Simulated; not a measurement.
# HCN (hydrogen cyanide): CCSD/STO-3G

We compute the energy of HCN (hydrogen cyanide). 

Program for the calculation: unnamed code.

55 further runs of the same task are left out: 9 that didn't finish, 46 set aside as unsound or not needed.

**What is known from experiment.**

In solid argon at 5 K, infrared absorption places the bend of HCN at 720.9 ± 0.2 cm⁻¹, the C–N stretch of the isolated molecule at 2093.1 cm⁻¹ and the C–H stretch at 3305.5 ± 0.2 cm⁻¹ [3]. Gaseous HCN formed by 193 nm photolysis of methyl cyanoformate emits near 700 cm⁻¹ (bend), 1410 cm⁻¹ (bend overtone) and 3310 cm⁻¹ (C–H stretch), bands that emerge only after spectral reconstruction [1]. The two C–H positions agree within the 12 cm⁻¹ resolution of the emission spectra. The difference in the bend is no measure of the matrix shift, as the emission band lies at the edge of the detected range and the gas-phase fundamental is roughly 710 cm⁻¹. A harmonic calculation should place the C–H stretch roughly 130 cm⁻¹ above the observed fundamental. In circumstellar gas around V4334 Sgr, low-resolution absorption features at 14.03 and 14.14 µm are assigned to the 2ν₂–ν₂ hot band of H¹²CN and the Q branch of H¹³CN [2].

For HCN in a large excess of solid NH₃, isothermal infrared kinetics between 60 and 105 K give an Arrhenius activation energy of 2.7 ± 0.4 kJ/mol for the formation of NH₄⁺CN⁻, with a prefactor of only 0.016 s⁻¹ [4]. So small a prefactor suggests an effective energy for the ice, not the barrier of an elementary gas-phase step.

Sources

[1] "Predissociation of methyl cyanoformate: The HCN and HNC channels" (2016, arXiv:1606.06230)
[2] "The infrared view of dust and molecules around V4334 Sgr (Sakurai's Object): a 20-year retrospective" (2020, arXiv:2002.00907)
[3] "Cyanides, Isocyanides, and Hydrides of Zn, Cd and Hg from Metal Atom and HCN Reactions: Matrix Infrared Spectra and Electronic Structure Calculations" (2021, doi:10.1002/cphc.202100011)
[4] "The thermal reactivity of HCN and NH3 in interstellar ice analogues" (2012, arXiv:1210.7066)

The runs below aren't set against these values.

**1. Starting point**

HCN has 3 atoms, charge 0, and is taken as a singlet. As SMILES, `C#N`. The N2–C1 distance was set to 1.432 Å, away from the relaxed value.

Bond lengths: C1–N2 1.432 Å, C1–H3 1.069 Å. Angles: N2–C1–H3 180.0°.

**2. A single-point energy at CCSD/STO-3G**

molecule.yaml reads:

```yaml
crystal:
  periodic: [false, false, false]
  atoms:
    - {symbol: C, position_ang: [-0.069992, -0.295715, -0.070792]}
    - {symbol: "N", position_ang: [0.252000, 1.061000, 0.255200]}
    - {symbol: H, position_ang: [-0.310792, -1.307915, -0.314692]}
basis:
  gaussian:
    orbitals: STO-3G
magnetization:
  spin_polarized: false
correlation:
  method: ccsd
  frozen_orbitals: {C: 1, H: 0, "N": 1}
accuracy: high
scf:
  omitted_lower_state_checks: [cluster_reference, increment]
```

Run with:

```bash
$ dft run molecule.yaml --threads 1 --pin off --max-ram 2610MiB --events-out events.jsonl --progress --plain --runs-dir runs
```

Log, shortened:

```text
Warning: RAYON_NUM_THREADS=1 ignored (pool sized by the plan → 1); use --threads N
Functional definition: HF
  name "HF"
[...]
168 factors; integrals over basis functions are off by at most 1.4e-8 eV
[...]
mean field -2490.69017661 eV, -91.5311757399 hartree, gradient 1.5e-8 eV, S^2 0.000000; 0 other end points of the search recorded, 0 dependent functions left out; unrestricted orbitals would lower it
2 core orbitals not correlated: weight in the atoms' cores, before any rotation towards them, 1.000 or more for the frozen orbitals, at most 0.000 for the correlated occupied ones
reference -2490.69017661 eV, -91.5311757399 hartree; 5, 5 occupied and 4, 4 virtual orbitals, 168 factors
second order -7.15736006 eV of doubles, -0.00000000 eV of singles
cycle   1  -5.65880547 eV  change     1.3e0 eV  update   1.4e-1
[...]
cycle  21  -6.61918136 eV  change   8.1e-11 eV  update  8.1e-10
WARN: these amplitudes may be one of several solutions (largest doubles amplitude 0.24, level shift 0.46 eV)
Total energy: -2497.30935796 eV, -91.7744261681 hartree
Checks for a lower state left out: cluster_reference, increment
```

Wall time 0.12 s (1 thread of Intel Xeon Platinum 8488C (Sapphire Rapids), shared host).

**3. Outcome**

Level: CCSD/STO-3G, 2 core orbitals frozen.

```
                                   quantity         value
                               total energy  -91.77443 Eh
correlation energy (2 core orbitals frozen)    -243.3 mEh
                              T1 diagnostic         0.014
```

In words: The restricted solution is unstable to spin breaking: an unrestricted one lies lower.
